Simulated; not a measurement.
# C²⁺ in [He] 2s2: an all-electron calculation

What are the levels of the carbon ion C2+, how large are its shells, and how does its energy divide?

The numbers are computed with a radial shooting solver on a logarithmic mesh, Libxc functionals (Dirac Kohn-Sham, PBEsol, spin-unpolarised, spherical densities, finite nucleus), except any that are marked as measured or tabulated.

**Measured values to compare with.**

From NIST: ionisation energy of C²⁺ 47.8878 eV.

The runs below are set against these values where they give the same quantity.

## (1) Starting point

```
element            : carbon (Z = 6)
charge             : +2
electrons          : 4
configuration      : [He] 2s2
nuclear rms radius : 2.4702 fm
```

Outer shells as boxes (Hund's rule):

C²⁺
```
[He] core
2s [↑↓]
```

In the logs a row gives level, spin channel, occupation and eigenvalue; Etot, Ekin, Encl (electron-nucleus), Eh (Hartree) and Exc are energies, all in hartree; err is the last residual, it the number of iterations.

## (2) The calculation

Input:

```text
Z 6
configuration [He] 2s2
relativity Dirac
functional pbe_sol,pbe_sol
spin unpolarised
j_filling energy
nucleus finite rms 2.4702 fm
c 137.035999084
```

Started as:

```console
$ python run_ks.py task.json out
```

All runs below come from this command, one after another.

The program printed:

```text
1s1/2   1   2.0000         -11.28597868
2s1/2   1   2.0000          -1.47649949
Etot -36.314215135102316
Ekin 36.245464552815484
Encl -80.38437272869021
Eh 12.0143973960468
Exc -4.189704355274383
err 3.4188433603271384e-10
it 13
```

Run time: 0.02 s. Hardware: 1 thread of Intel Xeon Platinum 8488C, shared host; peak memory 0.24 GiB.

Residual by iteration: 1.6e+00, 1.0e+00, 2.0e-02, 4.0e-03, 3.7e-04, 1.4e-05, 3.1e-06, 7.8e-08, 4.0e-08, 2.1e-08, 1.1e-08, 3.4e-10, 3.4e-10.

## (3) Radial structure

From the orbitals of this run (lengths in bohr):

```
level  occupation  energy (eV)     <r>  outermost maximum (interpolated)  90 % within  nodes
1s1/2           2      -307.11  0.2707                             0.174        0.486      0
2s1/2           2      -40.178   1.364                              1.13         2.11      1
```

Radial density 4πr²ρ:

```csv
r (bohr),4πr²ρ (e/bohr)
0.00837,0.1038
0.0113,0.1839
0.0153,0.3170
0.0207,0.5453
0.0280,0.9167
0.0377,1.475
0.0510,2.308
0.0692,3.414
0.0930,4.649
0.126,5.780
0.171,6.279
0.230,5.722
0.311,4.109
0.422,2.234
0.567,1.185
0.769,1.224
1.04,1.604
1.40,1.405
1.90,0.6885
2.57,0.1665
3.46,0.01793
```

Slater integrals of the outer shells (eV):

```csv
integral,shells,value
F0,"2s1/2, 2s1/2",18.043
F0,"2s1/2, 1s1/2",25.288
G0,"2s1/2, 1s1/2",2.034
F0,"1s1/2, 1s1/2",94.844
```

X-ray form factor f at sin θ/λ (1/Å): 0.05: 3.92, 0.15: 3.36, 0.25: 2.65, 0.4: 1.91, 0.6: 1.53, 1: 1.12, 1.5: 0.67.

## (4) What came out

```
                        quantity                   value
                    total energy       -36.31422 hartree
exchange-correlation share of it                 11.54 %
                            −T/E                  0.9981
          highest occupied level       2s1/2, -40.178 eV
    most extended occupied level  2s1/2, <r> = 1.36 bohr
 radius at density 0.001 e/bohr³               2.79 bohr
    maxima of the radial density                       2
         ionisation energy, NIST        47.888 (exp.) eV
```

What this shows: The radial density shows 2 maxima for 2 occupied principal shells. Minus the highest eigenvalue, 40.178 eV, is 84 % of the tabulated ionisation energy (47.888 eV); the potential of a semilocal functional falls off too fast, so its top eigenvalue is too shallow. 
